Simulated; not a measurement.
# MgF+ (singlet): from Hartree-Fock to the top rungs at distance F1–Mg2 = 2.330 Å, cc-pVDZ, part 2 of 2

Gaussian basis; cc-pVDZ, core rule «outside noble gas», up to 6 orbitals frozen. The steps go on from the part before.

**8. CCSDT(Q) on UHF**

in.yaml

```yaml
crystal:
  periodic: [false, false, false]
  atoms:
    - {symbol: F, position_ang: [0.000000, 0.000000, 0.000000]}
    - {symbol: Mg, position_ang: [0.000000, 0.000000, 2.330000]}
basis:
  gaussian: {orbitals: cc-pVDZ}
total_charge: 1
magnetization: {spin_polarized: true, initial_magnetization: 0}
correlation: {method: ccsdt_q, electrons: outside_noble_gas}
```

The run is started by

```sh
> dft run in.yaml --threads 1 --pin off --events-out ev --progress --plain --max-ram 2393MiB
```

Log:

```text
Functional definition: HF
  name "HF"
  cite "Fock, Z. Phys. 61, 126 (1930) doi:10.1007/BF01340294"
  parent pbe
  exchange = exact_x
  correlation = 0
526 factors; integrals over basis functions are off by at most 1.7e-7 eV
mean field evaluation 1: about -8117.6868 eV, gradient 5.7e1 eV
mean field evaluation 2: about -8117.6877 eV, gradient 5.7e1 eV
mean field evaluation 4: about -8127.5258 eV, gradient 1.6e1 eV
mean field evaluation 8: about -8128.8360 eV, gradient 4.9e-2 eV
mean field evaluation 16: about -8129.1891 eV, gradient 1.8e0 eV
mean field evaluation 32: about -8128.8330 eV, gradient 4.8e-3 eV
mean field evaluation 64: about -8128.9450 eV, gradient 3.0e0 eV
mean field evaluation 96: about -8129.2559 eV, gradient 2.6e-1 eV
mean field evaluation 128: about -8129.1731 eV, gradient 1.7e-6 eV
mean field evaluation 160: about -8129.1730 eV, gradient 6.5e-2 eV
mean field evaluation 192: about -8129.2692 eV, gradient 1.3e-1 eV
mean field evaluation 224: about -8129.1730 eV, gradient 8.6e-2 eV
mean field evaluation 256: about -8125.2239 eV, gradient 5.3e-3 eV
mean field evaluation 288: about -8124.1468 eV, gradient 1.9e-1 eV
mean field evaluation 320: about -8129.2541 eV, gradient 5.1e-1 eV
mean field evaluation 352: about -8126.4252 eV, gradient 3.4e0 eV
mean field evaluation 384: about -8124.9124 eV, gradient 4.6e0 eV
mean field evaluation 416: about -8122.7690 eV, gradient 2.5e0 eV
mean field evaluation 448: about -8120.4684 eV, gradient 1.9e-2 eV
mean field evaluation 480: about -8119.7227 eV, gradient 1.0e-1 eV
mean field evaluation 512: about -8118.4591 eV, gradient 2.5e-2 eV
mean field evaluation 544: about -8117.2339 eV, gradient 2.4e-1 eV
mean field evaluation 576: about -8116.3169 eV, gradient 9.8e-2 eV
mean field evaluation 608: about -8129.1731 eV, gradient 1.7e-6 eV
mean field evaluation 640: about -8129.1729 eV, gradient 1.0e-1 eV
mean field evaluation 672: about -8129.2620 eV, gradient 8.5e-1 eV
mean field evaluation 704: about -8123.2917 eV, gradient 1.9e1 eV
mean field evaluation 736: about -8125.8244 eV, gradient 6.8e0 eV
mean field evaluation 768: about -8123.3984 eV, gradient 1.6e1 eV
mean field evaluation 800: about -8124.2380 eV, gradient 1.3e0 eV
mean field evaluation 832: about -8123.1975 eV, gradient 6.6e0 eV
mean field -8129.27027248 eV, -298.7451722964 hartree, gradient 2.5e-6 eV, S^2 0.781847; 13 other end points of the search recorded, 0 dependent functions left out
determinant -8129.27027248 eV, -298.7451722964 hartree, with singles and doubles -8134.69480349 eV, -298.9445201341 hartree
determinant -8129.17306452 eV, -298.7415999695 hartree, with singles and doubles -8133.40991599 eV, -298.8973013895 hartree
determinant -8128.83297458 eV, -298.7291018948 hartree, with singles and doubles -8134.87007745 eV, -298.9509613331 hartree
determinant -8126.71455397 eV, -298.6512513735 hartree, with singles and doubles -8132.58709150 eV, -298.8670631470 hartree
determinant -8129.27027248 eV, -298.7451722964 hartree, with singles and doubles -8134.80564164 eV, -298.9485933609 hartree
determinant -8129.17306452 eV, -298.7415999695 hartree, with singles and doubles -8133.41676420 eV, -298.8975530563 hartree
determinant -8128.83297458 eV, -298.7291018948 hartree, with singles and doubles -8134.88603153 eV, -298.9515476349 hartree
determinant -8126.71455397 eV, -298.6512513735 hartree, with singles and doubles -8132.58623168 eV, -298.8670315492 hartree
determinant -8129.27027248 eV, -298.7451722964 hartree, with singles and doubles -8134.88624751 eV, -298.9515555719 hartree
determinant -8128.83297458 eV, -298.7291018948 hartree, with singles and doubles -8134.88316579 eV, -298.9514423210 hartree
6 core orbitals not correlated: weight in the atoms' cores, before any rotation towards them, 1.000 or more for the frozen orbitals, at most 0.000 for the correlated occupied ones
reference -8129.27027248 eV, -298.7451722964 hartree; 4, 4 occupied and 22, 22 virtual orbitals, 526 factors
second order -4.41814134 eV of doubles, -0.00000000 eV of singles
cycle   1  -4.58995469 eV  change   -1.7e-1 eV  update   1.1e-1
cycle   2  -4.92828238 eV  change   -3.4e-1 eV  update   6.4e-2
cycle   3  -5.32623026 eV  change   -4.0e-1 eV  update   7.4e-2
cycle   4  -5.55718255 eV  change   -2.3e-1 eV  update   5.0e-2
cycle   5  -5.47908316 eV  change    7.8e-2 eV  update   3.0e-2
cycle   6  -5.66859300 eV  change   -1.9e-1 eV  update   2.6e-2
cycle   7  -5.65284660 eV  change    1.6e-2 eV  update   1.5e-2
cycle   8  -5.66296987 eV  change   -1.0e-2 eV  update   1.3e-2
cycle   9  -5.74851140 eV  change   -8.6e-2 eV  update   1.3e-2
cycle  10  -5.80800794 eV  change   -5.9e-2 eV  update   5.8e-3
cycle  11  -5.79956014 eV  change    8.4e-3 eV  update   4.7e-3
cycle  12  -5.79969248 eV  change   -1.3e-4 eV  update   2.1e-3
cycle  13  -5.80304055 eV  change   -3.3e-3 eV  update   1.2e-3
cycle  14  -5.79898706 eV  change    4.1e-3 eV  update   9.5e-4
cycle  15  -5.79866768 eV  change    3.2e-4 eV  update   3.7e-4
cycle  16  -5.79895432 eV  change   -2.9e-4 eV  update   2.2e-4
cycle  17  -5.79871397 eV  change    2.4e-4 eV  update   1.2e-4
cycle  18  -5.79847330 eV  change    2.4e-4 eV  update   8.0e-5
cycle  19  -5.79842191 eV  change    5.1e-5 eV  update   4.8e-5
cycle  20  -5.79846104 eV  change   -3.9e-5 eV  update   2.1e-5
cycle  21  -5.79851295 eV  change   -5.2e-5 eV  update   1.3e-5
cycle  22  -5.79855310 eV  change   -4.0e-5 eV  update   7.5e-6
cycle  23  -5.79855811 eV  change   -5.0e-6 eV  update   3.4e-6
cycle  24  -5.79855836 eV  change   -2.5e-7 eV  update   2.3e-6
cycle  25  -5.79855545 eV  change    2.9e-6 eV  update   1.2e-6
cycle  26  -5.79855385 eV  change    1.6e-6 eV  update   7.3e-7
cycle  27  -5.79855303 eV  change    8.1e-7 eV  update   4.2e-7
cycle  28  -5.79855276 eV  change    2.7e-7 eV  update   2.1e-7
perturbative correction -0.05139858 eV, -0.0018888629 hartree
Total energy: -8135.12022382 eV, -298.9601540430 hartree
```

It took 7.5 s on 1 thread of AMD EPYC 7B13, shared host.

From the report: ⟨S²⟩ of the determinant 0.782 (pure singlet: 0.00); correlation -5.8500 eV; T1 0.192; largest double amplitude 0.20. The determinant of CCSDT(Q) (⟨S²⟩ 0.78) is far from a pure spin state, so its energy mixes those of several spin states; high orders of coupled cluster remove much of that, low ones don't.

**9. CCSDTQ on RHF**

in.yaml, as its differences from that of step 8:

```diff
@@ -8,3 +8,3 @@
 total_charge: 1
-magnetization: {spin_polarized: true, initial_magnetization: 0}
-correlation: {method: ccsdt_q, electrons: outside_noble_gas}
+magnetization: {spin_polarized: false}
+correlation: {method: ccsdtq, electrons: outside_noble_gas}
```

Launched as before.

Log:

```text
Functional definition: HF
  name "HF"
  cite "Fock, Z. Phys. 61, 126 (1930) doi:10.1007/BF01340294"
  parent pbe
  exchange = exact_x
  correlation = 0
526 factors; integrals over basis functions are off by at most 1.7e-7 eV
mean field evaluation 1: about -8117.6868 eV, gradient 8.1e1 eV
mean field evaluation 2: about -8117.6877 eV, gradient 8.1e1 eV
mean field evaluation 4: about -8127.5258 eV, gradient 2.3e1 eV
mean field evaluation 8: about -8128.8321 eV, gradient 5.0e-1 eV
mean field evaluation 16: about -8057.6341 eV, gradient 1.6e2 eV
mean field evaluation 32: about -8114.6337 eV, gradient 1.7e-4 eV
mean field -8128.83297458 eV, -298.7291018948 hartree, gradient 6.1e-6 eV, S^2 0.000000; 0 other end points of the search recorded, 0 dependent functions left out; unrestricted orbitals would lower it
6 core orbitals not correlated: weight in the atoms' cores, before any rotation towards them, 1.000 or more for the frozen orbitals, at most 0.000 for the correlated occupied ones
reference -8128.83297458 eV, -298.7291018948 hartree; 4, 4 occupied and 22, 22 virtual orbitals, 526 factors
second order -6.06074800 eV of doubles, -0.00000000 eV of singles
cycle   1  -5.71104960 eV  change    3.5e-1 eV  update   1.5e-1
cycle   2  -6.02397399 eV  change   -3.1e-1 eV  update   1.6e-1
cycle   3  -6.18265415 eV  change   -1.6e-1 eV  update   6.0e-2
cycle   4  -6.29453747 eV  change   -1.1e-1 eV  update   5.7e-2
cycle   5  -6.26438679 eV  change    3.0e-2 eV  update   4.0e-2
cycle   6  -6.24175717 eV  change    2.3e-2 eV  update   5.9e-2
cycle   7  -6.25399117 eV  change   -1.2e-2 eV  update   2.8e-2
cycle   8  -6.26100118 eV  change   -7.0e-3 eV  update   2.8e-2
cycle   9  -6.26166867 eV  change   -6.7e-4 eV  update   1.9e-2
cycle  10  -6.25846206 eV  change    3.2e-3 eV  update   8.2e-3
cycle  11  -6.25956569 eV  change   -1.1e-3 eV  update   6.6e-3
cycle  12  -6.25991330 eV  change   -3.5e-4 eV  update   3.6e-3
cycle  13  -6.26020034 eV  change   -2.9e-4 eV  update   1.7e-3
cycle  14  -6.25997714 eV  change    2.2e-4 eV  update   2.3e-3
cycle  15  -6.26002368 eV  change   -4.7e-5 eV  update   6.5e-4
cycle  16  -6.26009352 eV  change   -7.0e-5 eV  update   1.0e-3
cycle  17  -6.26015425 eV  change   -6.1e-5 eV  update   1.9e-4
cycle  18  -6.26014720 eV  change    7.0e-6 eV  update   2.4e-4
cycle  19  -6.26014386 eV  change    3.3e-6 eV  update   9.1e-5
cycle  20  -6.26014509 eV  change   -1.2e-6 eV  update   1.9e-4
cycle  21  -6.26014488 eV  change    2.0e-7 eV  update   4.2e-5
cycle  22  -6.26014478 eV  change    1.0e-7 eV  update   2.9e-5
cycle  23  -6.26014482 eV  change   -4.0e-8 eV  update   1.4e-5
cycle  24  -6.26014476 eV  change    5.9e-8 eV  update   4.7e-6
cycle  25  -6.26014489 eV  change   -1.4e-7 eV  update   3.8e-6
cycle  26  -6.26014537 eV  change   -4.8e-7 eV  update   9.0e-6
cycle  27  -6.26014567 eV  change   -3.0e-7 eV  update   2.0e-6
cycle  28  -6.26014589 eV  change   -2.2e-7 eV  update   2.2e-6
cycle   1  -6.26014589 eV  update   2.1e-6
cycle   2  -6.26014595 eV  change   -6.1e-8 eV  update   4.4e-6
cycle   3  -6.26014593 eV  change    2.0e-8 eV  update   3.5e-7
Total energy: -8135.09312051 eV, -298.9591580146 hartree
```

Run time: 39 s. Hardware: 1 thread of AMD EPYC 7B13, shared host; peak memory 0.33 GiB.

From the report: correlation -6.2601 eV; T1 0.049; largest double amplitude 0.11.

**10. CASSCF and MRCISD+Q, 2 electrons in 2 orbitals**

in.yaml, as its differences from that of step 9:

```diff
@@ -8,3 +8,2 @@
 total_charge: 1
-magnetization: {spin_polarized: false}
-correlation: {method: ccsdtq, electrons: outside_noble_gas}
+correlation: {method: fic_mrcisd_q, electrons: outside_noble_gas, active_space: {window: {electrons: 2, orbitals: 2}}}
```

Same command.

Log:

```text
Functional definition: HF
  name "HF"
  cite "Fock, Z. Phys. 61, 126 (1930) doi:10.1007/BF01340294"
  parent pbe
  exchange = exact_x
  correlation = 0
291 factors; integrals over basis functions are off by at most 1.3e-3 eV
mean field evaluation 1: about -8117.6868 eV, gradient 8.1e1 eV
mean field evaluation 2: about -8117.6877 eV, gradient 8.1e1 eV
mean field evaluation 4: about -8127.5255 eV, gradient 2.3e1 eV
mean field evaluation 8: about -8128.8318 eV, gradient 5.0e-1 eV
mean field -8128.83289121 eV, -298.7290988310 hartree, gradient 6.8e-6 eV, S^2 0.000000; 0 other end points of the search recorded, 0 dependent functions left out; unrestricted orbitals would lower it
reference -8128.83289121 eV, -298.7290988310 hartree; 10, 10 occupied and 22, 22 virtual orbitals, 291 factors
state -8129.93235030 eV, -298.7695032076 hartree
contracted CI cycle   1: correlation 0.00000000 eV, 0.0000000000 hartree, residual 2.75e1 eV
contracted CI cycle   2: correlation -4.61536901 eV, -0.1696116826 hartree, residual 3.87e0 eV
contracted CI cycle   3: correlation -4.77018091 eV, -0.1753009151 hartree, residual 1.09e0 eV
contracted CI cycle   4: correlation -4.78881696 eV, -0.1759857774 hartree, residual 4.35e-1 eV
contracted CI cycle   5: correlation -4.79251104 eV, -0.1761215324 hartree, residual 2.29e-1 eV
contracted CI cycle   6: correlation -4.79326068 eV, -0.1761490811 hartree, residual 8.01e-2 eV
contracted CI cycle   7: correlation -4.79335589 eV, -0.1761525799 hartree, residual 3.00e-2 eV
contracted CI cycle   8: correlation -4.79336826 eV, -0.1761530344 hartree, residual 1.03e-2 eV
contracted CI cycle   9: correlation -4.79336966 eV, -0.1761530861 hartree, residual 3.25e-3 eV
contracted CI cycle  10: correlation -4.79336977 eV, -0.1761530901 hartree, residual 7.90e-4 eV
state -8129.93235030 eV, -298.7695032076 hartree; corrected -8134.94250602 eV, -298.9536230342 hartree
Total energy: -8134.94250602 eV, -298.9536230342 hartree
```

Wall time 0.39 s (1 thread of AMD EPYC 7B13, shared host).

From the report: 4 determinants; active occupations 1.83, 0.17.

**11. CASSCF and NEVPT2, 2 electrons in 2 orbitals**

in.yaml, as its differences from that of step 10:

```diff
@@ -8,2 +8,2 @@
 total_charge: 1
-correlation: {method: fic_mrcisd_q, electrons: outside_noble_gas, active_space: {window: {electrons: 2, orbitals: 2}}}
+correlation: {method: sc_nevpt2, electrons: outside_noble_gas, active_space: {window: {electrons: 2, orbitals: 2}}}
```

The command is unchanged.

Log:

```text
Functional definition: HF
  name "HF"
  cite "Fock, Z. Phys. 61, 126 (1930) doi:10.1007/BF01340294"
  parent pbe
  exchange = exact_x
  correlation = 0
291 factors; integrals over basis functions are off by at most 1.3e-3 eV
mean field evaluation 1: about -8117.6868 eV, gradient 8.1e1 eV
mean field evaluation 2: about -8117.6877 eV, gradient 8.1e1 eV
mean field evaluation 4: about -8127.5255 eV, gradient 2.3e1 eV
mean field evaluation 8: about -8128.8318 eV, gradient 5.0e-1 eV
mean field -8128.83289121 eV, -298.7290988310 hartree, gradient 6.8e-6 eV, S^2 0.000000; 0 other end points of the search recorded, 0 dependent functions left out; unrestricted orbitals would lower it
reference -8128.83289121 eV, -298.7290988310 hartree; 10, 10 occupied and 22, 22 virtual orbitals, 291 factors
state -8129.93235030 eV, -298.7695032076 hartree
state -8129.93235030 eV, -298.7695032076 hartree; corrected -8134.76279374 eV, -298.9470187296 hartree
Total energy: -8134.76279374 eV, -298.9470187296 hartree
```

Run time: 0.27 s. Hardware: 1 thread of AMD EPYC 7B13, shared host.

From the report: 4 determinants; active occupations 1.83, 0.17.

**12. The ladder**

The yardstick is RCCSDTQ, where the cluster series has nearly closed. Rows without a time are mean-field rows or come out of runs for another level: lower rungs of the coupled-cluster runs, CASSCF and MRCISD of the multireference runs, or the Hartree-Fock search.

Differences are taken before rounding.

```
       method  energy from the lowest RHF (kcal/mol)  from RCCSDTQ (kcal/mol)    time
          RHF                                   0.00                  +144.36        
          UHF                                 -10.08                  +134.28        
         RMP2                                -139.76                    +4.60        
         UMP2                                -111.97                   +32.40        
         CISD                                -133.16                   +11.21  0.54 s
        RCCSD                                -139.52                    +4.84        
        UCCSD                                -139.59                    +4.77        
     RCCSD(T)                                -143.68                    +0.69  0.36 s
     UCCSD(T)                                -141.46                    +2.91   2.3 s
      BCCD(T)                                -143.44                    +0.92  0.39 s
       RCCSDT                                -143.85                    +0.52        
       UCCSDT                                -143.80                    +0.56        
    RCCSDT(Q)                                -144.80                    -0.43   1.5 s
    UCCSDT(Q)                                -144.99                    -0.63   7.5 s
      RCCSDTQ                                -144.36                        0    39 s
  CASSCF pair                                 -25.35                  +119.01        
  NEVPT2 pair                                -136.75                    +7.62  0.27 s
  MRCISD pair                                -135.89                    +8.47        
MRCISD+Q pair                                -140.89                    +3.47  0.39 s
```

Among the levels timed on like hardware and quicker than the yardstick, those that no quicker one beats, quickest first: NEVPT2 pair (0.27 s, +7.62 kcal/mol); RCCSD(T) (0.36 s, +0.69 kcal/mol); RCCSDT(Q) (1.5 s, -0.43 kcal/mol). Runs this short are mostly start-up, so their order is noise.

**13. Summary of results**

What follows sums up all 2 parts.

| quantity | value |
| --- | --- |
| RCCSDTQ from the RHF energy | -6.2602 eV |
| RMP2 from RCCSDTQ | +4.60 kcal/mol |
| UMP2 from RCCSDTQ | +32.40 kcal/mol |
| RCCSD from RCCSDTQ | +4.84 kcal/mol |
| RCCSD(T) from RCCSDTQ | +0.69 kcal/mol |
| UCCSD(T) from RCCSDTQ | +2.91 kcal/mol |
| RCCSDT(Q) from RCCSDTQ | -0.43 kcal/mol |
| UCCSDT(Q) from RCCSDTQ | -0.63 kcal/mol |
| NEVPT2 pair from RCCSDTQ | +7.62 kcal/mol |
| MRCISD+Q pair from RCCSDTQ | +3.47 kcal/mol |
| levels within 1 kcal/mol (43 meV) | RCCSD(T), BCCD(T), RCCSDT, UCCSDT, RCCSDT(Q), UCCSDT(Q) |
| T1 diagnostic | 0.049 |

In words: RCCSD(T) lands +0.69 kcal/mol from the yardstick (0.5 % of the correlation energy). CCSD(T) misses by +0.69 kcal/mol on the restricted determinant and by +2.91 kcal/mol on the unrestricted one; the two need not hold the same state or core. Of the multireference levels listed MRCISD+Q pair comes nearest in total energy (+3.47 kcal/mol), which doesn't show that its space is the better one. These misses are within one basis, not against nature.
